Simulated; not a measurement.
# C2H3FO: from a rough start to a minimum

The task is to find a stationary geometry of C2H3FO, check the end point by its vibrations and derive ideal-gas thermochemistry.

The runs use an electronic-structure code, Gaussian basis; RKS PBE0-D4/def2-TZVP.

Plan: relaxation at PBE0-D4/def2-TZVP; harmonic vibrations at the same level.

1 further run of the same task is left out (set aside as unsound or not needed).

## 1. Starting geometry

SMILES `CC(=O)F`, 7 atoms, charge 0, spin multiplicity 1.

Atoms are counted from 1 here; the program's logs count them from 0.

Bond lengths: C1–C2 1.485 Å, C1–H5 1.085 Å, C1–H6 1.089 Å, C1–H7 1.089 Å, C2–O3 1.178 Å, C2–F4 1.369 Å. Angles: C2–C1–H5 110.1°, C2–C1–H6 109.3°, C2–C1–H7 109.1°, H5–C1–H6 110.5°, H5–C1–H7 110.2°, H6–C1–H7 107.7°, C1–C2–O3 130.8°, C1–C2–F4 110.2°, O3–C2–F4 119.0°.

The start is a GFN2-xTB geometry.

## 2. Optimising with PBE0-D4/def2-TZVP

The input, in.yaml:

```yaml
crystal:
  periodic: [false, false, false]
  atoms:
    - {symbol: C, position_ang: [0.487480, 0.014070, 0.446580]}
    - {symbol: C, position_ang: [-0.696460, -0.034420, -0.448050]}
    - {symbol: O, position_ang: [-1.843570, -0.137060, -0.201820]}
    - {symbol: F, position_ang: [-0.304710, 0.066810, -1.755740]}
    - {symbol: H, position_ang: [0.179210, -0.110540, 1.479800]}
    - {symbol: H, position_ang: [1.186800, -0.769790, 0.161010]}
    - {symbol: H, position_ang: [0.991240, 0.970930, 0.318210]}
basis:
  gaussian: {orbitals: def2-TZVP}
hamiltonian: {xc: pbe0, dispersion: d4}
relax: {f_tol: 0.005, max_steps: 150}
```

The runs that follow: Force constants and modes.

Before running them: what should the planned runs give, taken together? Wanted: point group; shift from the start; total energy; dispersion term; dipole moment; lowest, highest wavenumber; zero-point energy.

The runs gave:

| quantity | value |
| --- | --- |
| point group | Cs |
| steps | 5 |
| shift from the start (rms) | 0.011 Å |
| total energy | -6882.8321 eV |
| dispersion term | -70 meV |
| dipole moment | 2.97 D |
| lowest, highest wavenumber | 128, 3194 cm⁻¹ |
| zero-point energy | 30.8 kcal/mol |
| entropy at 298.15 K | 281.8 J/(mol K) |

The relaxed geometry lies 0.011 Å (rms) from the start; the bond that changed most is C2–F4, from 1.369 to 1.351 Å. All wavenumbers are real, so the end point is a minimum. The stiffest mode, 3194 cm⁻¹, is a C–H stretch. Harmonic hybrid wavenumbers usually lie a few per cent above measured fundamentals. The largest Mulliken charge, -0.36 e, sits on C1.

**Sources of the measured values.**

NIST CCCBDB Release 22 (SRD 101), experimental dipoles reports, for the gas of C2H3FO: dipole moment 2.96 D.

Wall times with 7 atoms in the input: PBE0-D4/def2-TZVPP single point, 1.1 s; PBE0-D4/def2-TZVP relaxation, 11 s; PBE0-D4/def2-TZVP vibrational analysis, 36 s. They ran on 4 threads of Intel Xeon Platinum 8259CL. Launch command: `dft run in.yaml --threads 4 --pin off --events-out ev --progress --plain --max-ram 10444MiB`. Each time covers all that its run computed. The hosts were shared, so the times are rough. The program was a development build.
